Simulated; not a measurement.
**AlSiH (singlet): correlated methods under varied settings at distance Al2–H3 = 1.595 Å**

What do other methods and options give for AlSiH (singlet) at this geometry, and how long do they take?

Computed with an electronic-structure code, Gaussian basis. Level: the settings change from run to run.

24 further runs of the same task are left out: 17 that didn't finish, 7 set aside as unsound or not needed.

## Step 1: The system

The geometry derives from a PBE0/def2-TZVP stationary point (not a proven minimum). One bond is set to the value named and the two fragments are kept rigid.

3 atoms, charge 0, spin multiplicity 1.

Atoms are counted from 1 here; the program's logs count them from 0.

Bond lengths: Si1–Al2 2.354 Å, Al2–H3 1.595 Å. Angles: Si1–Al2–H3 180.0°.

## Step 2: BCCD(T) on RHF/6-31G

File in.yaml:

```yaml
crystal:
  periodic: [false, false, false]
  atoms:
    - {symbol: Si, position_ang: [0.000000, 0.000000, 2.100805]}
    - {symbol: Al, position_ang: [0.000000, 0.000000, -0.252999]}
    - {symbol: H, position_ang: [0.000000, 0.000000, -1.847805]}
basis:
  gaussian: {orbitals: 6-31G}
magnetization: {spin_polarized: false}
correlation: {method: bccd_t, electrons: outside_noble_gas}
accuracy: high
scf: {lower_state_search: off}
```

Command:

```sh
dft run in.yaml --threads 1 --pin off --events-out ev --progress --plain --max-ram 2393MiB
```

What it wrote, shortened:

```text
Functional definition: HF
  name "HF"
  cite "Fock, Z. Phys. 61, 126 (1930) doi:10.1007/BF01340294"
  parent pbe
[...]
568 factors; integrals over basis functions are off by at most 3.4e-9 eV
[...]
mean field -14455.94224886 eV, -531.2460790558 hartree, gradient 2.6e-8 eV, S^2 0.000000; 0 other end points of the search recorded, 0 dependent functions left out
10 core orbitals not correlated: weight in the atoms' cores, before any rotation towards them, 1.000 or more for the frozen orbitals, at most 0.000 for the correlated occupied ones
reference -14455.94224886 eV, -531.2460790558 hartree; 4, 4 occupied and 14, 14 virtual orbitals, 568 factors
second order -1.96703167 eV of doubles, -0.00000000 eV of singles
cycle   1  -2.39559202 eV  change   -4.3e-1 eV  update   9.1e-2
[...]
cycle  33  -2.67195118 eV  change   4.5e-10 eV  update  8.9e-10
perturbative correction -0.09089321 eV, -0.0033402640 hartree
Total energy: -14458.70509325 eV, -531.3476117147 hartree
Checks for a lower state left out: stability, starts, cluster_reference, orbital_swaps, neighbouring_geometries, increment
```

It took 0.45 s on 1 thread of Arm Neoverse V2, shared host.

From the report: correlation -2.7628 eV; largest double amplitude 0.17.

## Step 3: BCCD on UHF/6-31G

in.yaml, as its differences from that of step 2:

```diff
@@ -8,5 +8,4 @@
   gaussian: {orbitals: 6-31G}
-magnetization: {spin_polarized: false}
-correlation: {method: bccd_t, electrons: outside_noble_gas}
-accuracy: high
-scf: {lower_state_search: off}
+magnetization: {spin_polarized: true, initial_magnetization: 0}
+correlation: {method: bccd, electrons: valence}
+output: {forces: true}
```

The command is unchanged.

What it wrote, shortened:

```text
Functional definition: HF
  name "HF"
  cite "Fock, Z. Phys. 61, 126 (1930) doi:10.1007/BF01340294"
  parent pbe
[...]
310 factors; integrals over basis functions are off by at most 1.4e-4 eV
[...]
mean field -14456.64586105 eV, -531.2719363269 hartree, gradient 1.1e-6 eV, S^2 1.000003; 23 other end points of the search recorded, 0 dependent functions left out
determinant -14456.64586105 eV, -531.2719363269 hartree, with singles and doubles -14459.05154090 eV, -531.3603434308 hartree
determinant -14455.99970784 eV, -531.2481906347 hartree, with singles and doubles -14458.62055830 eV, -531.3445051126 hartree
determinant -14455.94220058 eV, -531.2460772817 hartree, with singles and doubles -14458.62167816 eV, -531.3445462667 hartree
determinant -14454.98895855 eV, -531.2110462832 hartree, with singles and doubles -14457.58385007 eV, -531.3064067877 hartree
[...]
10 core orbitals not correlated: weight in the atoms' cores, before any rotation towards them, 1.000 or more for the frozen orbitals, at most 0.000 for the correlated occupied ones
reference -14456.64586105 eV, -531.2719363269 hartree; 4, 4 occupied and 14, 14 virtual orbitals, 310 factors
second order -1.73907897 eV of doubles, -0.00000000 eV of singles
cycle   1  -2.44074427 eV  change    5.4e-3 eV  update   1.9e-2
[...]
cycle  16  -2.43315656 eV  change   -1.5e-7 eV  update   1.8e-7
WARN: the results are in doubt because among natural orbitals full CI differs from the method by +0.344 eV
[...]
Total energy: -14459.07901761 eV, -531.3613531814 hartree
Atom 0 at     0.000000     0.000000     2.100805 Å, force    -0.000000     0.000000     0.963767 eV/Å
Atom 1 at     0.000000     0.000000    -0.252999 Å, force     0.000000     0.000000    -0.455165 eV/Å
Atom 2 at     0.000000     0.000000    -1.847805 Å, force     0.000000     0.000000    -0.508603 eV/Å
Dipole moment:     0.000000    -0.000000    -0.369110 e Å
In doubt: among natural orbitals full CI differs from the method by +0.344 eV
```

Run time: 3 s. Hardware: 1 thread of Arm Neoverse V2, shared host.

From the report: ⟨S²⟩ of the determinant 1.000 (pure singlet: 0.00); correlation -2.4332 eV; largest double amplitude 0.30. The determinant is far from a pure spin state, so its energy mixes those of several spin states (harmless only where they are near-degenerate, as at dissociation). Mind the lines of doubt at the end of the log.

## Step 4: CASCI(8,5)/6-31G

File in.yaml:

```yaml
crystal:
  periodic: [false, false, false]
  atoms:
    - {symbol: Si, position_ang: [0.000000, 0.000000, 2.100805]}
    - {symbol: Al, position_ang: [0.000000, 0.000000, -0.252999]}
    - {symbol: H, position_ang: [0.000000, 0.000000, -1.847805]}
basis:
  gaussian: {orbitals: 6-31G, fitting: {mean_field: def2-universal-jkfit}}
correlation: {active_space: {window: {electrons: 8, orbitals: 5}, fixed_orbitals: true, states: [{multiplicity: 1, weights: [0.5, 1]}]}}
output: {forces: true}
```

Launched as before.

What it wrote, shortened:

```text
Functional definition: HF
  name "HF"
  cite "Fock, Z. Phys. 61, 126 (1930) doi:10.1007/BF01340294"
  parent pbe
[...]
274 factors; integrals over basis functions are off by at most 9.0e-2 eV
[...]
mean field -14455.94248111 eV, -531.2460875909 hartree, gradient 1.9e-6 eV, S^2 0.000000; 6 other end points of the search recorded, 0 dependent functions left out
reference -14455.94248111 eV, -531.2460875909 hartree; 14, 14 occupied and 14, 14 virtual orbitals, 274 factors
state -14456.07918083 eV, -531.2511112131 hartree
state -14456.03410866 eV, -531.2494548412 hartree
[...]
Total energy: -14456.04913271 eV, -531.2500069652 hartree
Atom 0 at     0.000000     0.000000     2.100805 Å, force     0.000000     0.000000     0.395435 eV/Å
Atom 1 at     0.000000     0.000000    -0.252999 Å, force    -0.000000    -0.000000    -0.350905 eV/Å
Atom 2 at     0.000000     0.000000    -1.847805 Å, force    -0.000000     0.000000    -0.044529 eV/Å
Dipole moment:     0.000000     0.000000    -0.490984 e Å
```

Run time: 0.24 s. Hardware: 1 thread of Arm Neoverse V2, shared host.

From the report: 11 determinants; active occupations (of the averaged states) 2.00, 2.00, 2.00, 1.29, 0.71.

## Step 5: MRCISD+Q(relaxed)(2,2)/6-31G

File in.yaml:

```yaml
crystal:
  periodic: [false, false, false]
  atoms:
    - {symbol: Si, position_ang: [0.000000, 0.000000, 2.100805]}
    - {symbol: Al, position_ang: [0.000000, 0.000000, -0.252999]}
    - {symbol: H, position_ang: [0.000000, 0.000000, -1.847805]}
basis:
  gaussian: {orbitals: 6-31G, fitting: {mean_field: def2-universal-jkfit}}
correlation: {method: fic_mrcisd_q_relaxed, electrons: outside_noble_gas, active_space: {window: {electrons: 2, orbitals: 2}}}
accuracy: high
scf: {lower_state_search: light}
```

Same command.

What it wrote:

```text
Functional definition: HF
  name "HF"
  cite "Fock, Z. Phys. 61, 126 (1930) doi:10.1007/BF01340294"
  parent pbe
  exchange = exact_x
  correlation = 0
274 factors; integrals over basis functions are off by at most 9.0e-2 eV
mean field evaluation 1: about -14455.5824 eV, gradient 6.7e0 eV
mean field evaluation 2: about -14455.8925 eV, gradient 2.0e0 eV
mean field evaluation 4: about -14455.9393 eV, gradient 3.3e-1 eV
mean field evaluation 8: about -14434.2970 eV, gradient 2.5e1 eV
mean field evaluation 16: about -14451.5991 eV, gradient 3.2e-6 eV
mean field evaluation 32: about -14451.9289 eV, gradient 2.2e0 eV
mean field -14455.94248111 eV, -531.2460875909 hartree, gradient 3.8e-8 eV, S^2 0.000000; 6 other end points of the search recorded, 0 dependent functions left out; unrestricted orbitals would lower it
reference -14455.94248111 eV, -531.2460875909 hartree; 14, 14 occupied and 14, 14 virtual orbitals, 274 factors
state -14456.42911436 eV, -531.2639710332 hartree
contracted CI cycle   1: correlation 0.00000000 eV, 0.0000000000 hartree, residual 7.88e0 eV
contracted CI cycle   2: correlation -1.97099556 eV, -0.0724327508 hartree, residual 1.72e0 eV
contracted CI cycle   3: correlation -2.08339962 eV, -0.0765635237 hartree, residual 7.17e-1 eV
contracted CI cycle   4: correlation -2.10690925 eV, -0.0774274870 hartree, residual 2.82e-1 eV
contracted CI cycle   5: correlation -2.11063149 eV, -0.0775642765 hartree, residual 1.34e-1 eV
contracted CI cycle   6: correlation -2.11165716 eV, -0.0776019692 hartree, residual 7.83e-2 eV
contracted CI cycle   7: correlation -2.11214378 eV, -0.0776198521 hartree, residual 6.32e-2 eV
contracted CI cycle   8: correlation -2.11247611 eV, -0.0776320651 hartree, residual 5.48e-2 eV
contracted CI cycle   9: correlation -2.11265837 eV, -0.0776387631 hartree, residual 3.13e-2 eV
contracted CI cycle  10: correlation -2.11270331 eV, -0.0776404145 hartree, residual 1.38e-2 eV
contracted CI cycle  11: correlation -2.11271165 eV, -0.0776407209 hartree, residual 6.33e-3 eV
contracted CI cycle  12: correlation -2.11271333 eV, -0.0776407830 hartree, residual 2.83e-3 eV
contracted CI cycle  13: correlation -2.11271367 eV, -0.0776407955 hartree, residual 1.20e-3 eV
contracted CI cycle  14: correlation -2.11271373 eV, -0.0776407974 hartree, residual 4.31e-4 eV
contracted CI cycle  15: correlation -2.11271373 eV, -0.0776407976 hartree, residual 1.89e-4 eV
contracted CI cycle  16: correlation -2.11271373 eV, -0.0776407977 hartree, residual 8.13e-5 eV
contracted CI cycle  17: correlation -2.11271373 eV, -0.0776407977 hartree, residual 3.53e-5 eV
contracted CI cycle  18: correlation -2.11271373 eV, -0.0776407977 hartree, residual 2.00e-5 eV
contracted CI cycle  19: correlation -2.11271373 eV, -0.0776407977 hartree, residual 1.02e-5 eV
contracted CI cycle  20: correlation -2.11271373 eV, -0.0776407977 hartree, residual 4.94e-6 eV
state -14456.42911436 eV, -531.2639710332 hartree; corrected -14458.74502304 eV, -531.3490791075 hartree
state -14456.28926790 eV, -531.2588317704 hartree
contracted CI cycle   1: correlation 0.00000000 eV, 0.0000000000 hartree, residual 8.17e0 eV
contracted CI cycle   2: correlation -2.12645982 eV, -0.0781459571 hartree, residual 1.56e0 eV
contracted CI cycle   3: correlation -2.25106996 eV, -0.0827252951 hartree, residual 6.87e-1 eV
contracted CI cycle   4: correlation -2.27237279 eV, -0.0835081596 hartree, residual 3.10e-1 eV
contracted CI cycle   5: correlation -2.27661668 eV, -0.0836641200 hartree, residual 1.22e-1 eV
contracted CI cycle   6: correlation -2.27716142 eV, -0.0836841385 hartree, residual 4.46e-2 eV
contracted CI cycle   7: correlation -2.27722932 eV, -0.0836866339 hartree, residual 1.68e-2 eV
contracted CI cycle   8: correlation -2.27723712 eV, -0.0836869204 hartree, residual 5.24e-3 eV
contracted CI cycle   9: correlation -2.27723791 eV, -0.0836869498 hartree, residual 1.64e-3 eV
contracted CI cycle  10: correlation -2.27723800 eV, -0.0836869531 hartree, residual 4.86e-4 eV
contracted CI cycle  11: correlation -2.27723801 eV, -0.0836869534 hartree, residual 1.34e-4 eV
contracted CI cycle  12: correlation -2.27723801 eV, -0.0836869534 hartree, residual 3.95e-5 eV
contracted CI cycle  13: correlation -2.27723801 eV, -0.0836869534 hartree, residual 1.27e-5 eV
contracted CI cycle  14: correlation -2.27723801 eV, -0.0836869534 hartree, residual 3.57e-6 eV
contracted CI cycle  15: correlation -2.27723801 eV, -0.0836869534 hartree, residual 9.80e-7 eV
contracted CI cycle   1: correlation 0.00000000 eV, 0.0000000000 hartree, residual 8.17e0 eV
contracted CI cycle   2: correlation -2.12645982 eV, -0.0781459571 hartree, residual 1.56e0 eV
contracted CI cycle   3: correlation -2.25106996 eV, -0.0827252951 hartree, residual 6.87e-1 eV
contracted CI cycle   4: correlation -2.27237279 eV, -0.0835081596 hartree, residual 3.10e-1 eV
contracted CI cycle   5: correlation -2.27661668 eV, -0.0836641200 hartree, residual 1.22e-1 eV
contracted CI cycle   6: correlation -2.27716142 eV, -0.0836841385 hartree, residual 4.46e-2 eV
contracted CI cycle   7: correlation -2.27722932 eV, -0.0836866339 hartree, residual 1.68e-2 eV
contracted CI cycle   8: correlation -2.27723712 eV, -0.0836869204 hartree, residual 5.24e-3 eV
contracted CI cycle   9: correlation -2.27723791 eV, -0.0836869498 hartree, residual 1.64e-3 eV
contracted CI cycle  10: correlation -2.27723800 eV, -0.0836869531 hartree, residual 4.86e-4 eV
contracted CI cycle  11: correlation -2.27723801 eV, -0.0836869534 hartree, residual 1.34e-4 eV
contracted CI cycle  12: correlation -2.27723801 eV, -0.0836869534 hartree, residual 3.95e-5 eV
contracted CI cycle  13: correlation -2.27723801 eV, -0.0836869534 hartree, residual 1.27e-5 eV
contracted CI cycle  14: correlation -2.27723801 eV, -0.0836869534 hartree, residual 3.57e-6 eV
contracted CI cycle  15: correlation -2.27723801 eV, -0.0836869534 hartree, residual 9.80e-7 eV
state -14456.28926790 eV, -531.2588317704 hartree; corrected -14458.81493048 eV, -531.3516481583 hartree
state -14456.28926790 eV, -531.2588317704 hartree; corrected -14458.81493048 eV, -531.3516481583 hartree
state -14456.30793877 eV, -531.2595179125 hartree
contracted CI cycle   1: correlation -0.00000000 eV, -0.0000000000 hartree, residual 7.99e0 eV
contracted CI cycle   2: correlation -2.02951760 eV, -0.0745833961 hartree, residual 1.70e0 eV
contracted CI cycle   3: correlation -2.16722614 eV, -0.0796440917 hartree, residual 6.56e-1 eV
contracted CI cycle   4: correlation -2.18370912 eV, -0.0802498299 hartree, residual 2.68e-1 eV
contracted CI cycle   5: correlation -2.18688064 eV, -0.0803663810 hartree, residual 1.39e-1 eV
contracted CI cycle   6: correlation -2.18802632 eV, -0.0804084842 hartree, residual 9.62e-2 eV
contracted CI cycle   7: correlation -2.18882176 eV, -0.0804377160 hartree, residual 8.75e-2 eV
contracted CI cycle   8: correlation -2.18934194 eV, -0.0804568323 hartree, residual 6.15e-2 eV
contracted CI cycle   9: correlation -2.18956376 eV, -0.0804649839 hartree, residual 4.25e-2 eV
contracted CI cycle  10: correlation -2.18965925 eV, -0.0804684931 hartree, residual 2.49e-2 eV
contracted CI cycle  11: correlation -2.18968743 eV, -0.0804695290 hartree, residual 1.15e-2 eV
contracted CI cycle  12: correlation -2.18969282 eV, -0.0804697270 hartree, residual 4.75e-3 eV
contracted CI cycle  13: correlation -2.18969371 eV, -0.0804697597 hartree, residual 1.83e-3 eV
contracted CI cycle  14: correlation -2.18969382 eV, -0.0804697638 hartree, residual 6.36e-4 eV
contracted CI cycle  15: correlation -2.18969384 eV, -0.0804697643 hartree, residual 2.05e-4 eV
contracted CI cycle  16: correlation -2.18969384 eV, -0.0804697643 hartree, residual 7.71e-5 eV
contracted CI cycle  17: correlation -2.18969384 eV, -0.0804697643 hartree, residual 2.56e-5 eV
contracted CI cycle  18: correlation -2.18969384 eV, -0.0804697643 hartree, residual 1.00e-5 eV
contracted CI cycle  19: correlation -2.18969384 eV, -0.0804697643 hartree, residual 4.60e-6 eV
contracted CI cycle  20: correlation -2.18969384 eV, -0.0804697643 hartree, residual 2.35e-6 eV
contracted CI cycle  21: correlation -2.18969384 eV, -0.0804697643 hartree, residual 1.16e-6 eV
contracted CI cycle  22: correlation -2.18969384 eV, -0.0804697643 hartree, residual 6.72e-7 eV
contracted CI cycle  23: correlation -2.18969384 eV, -0.0804697643 hartree, residual 6.17e-7 eV
contracted CI cycle  24: correlation -2.18969384 eV, -0.0804697643 hartree, residual 5.77e-7 eV
contracted CI cycle  25: correlation -2.18969384 eV, -0.0804697643 hartree, residual 3.14e-7 eV
contracted CI cycle  26: correlation -2.18969384 eV, -0.0804697643 hartree, residual 1.21e-7 eV
state -14456.30793877 eV, -531.2595179125 hartree; corrected -14458.73903787 eV, -531.3488591565 hartree
state -14456.28926790 eV, -531.2588317704 hartree; corrected -14458.81493048 eV, -531.3516481583 hartree
WARN: the results are in doubt because another end's mean lies 0.140 eV lower, and its corrected mean 0.070 eV higher
Total energy: -14458.81493048 eV, -531.3516481583 hartree
In doubt: another end's mean lies 0.140 eV lower, and its corrected mean 0.070 eV higher
```

Run time: 1.3 s. Hardware: 1 thread of Arm Neoverse V2, shared host.

From the report: 2 determinants; active occupations 1.00, 1.00. Mind the lines of doubt at the end of the log.

[end of part 1 of 2]
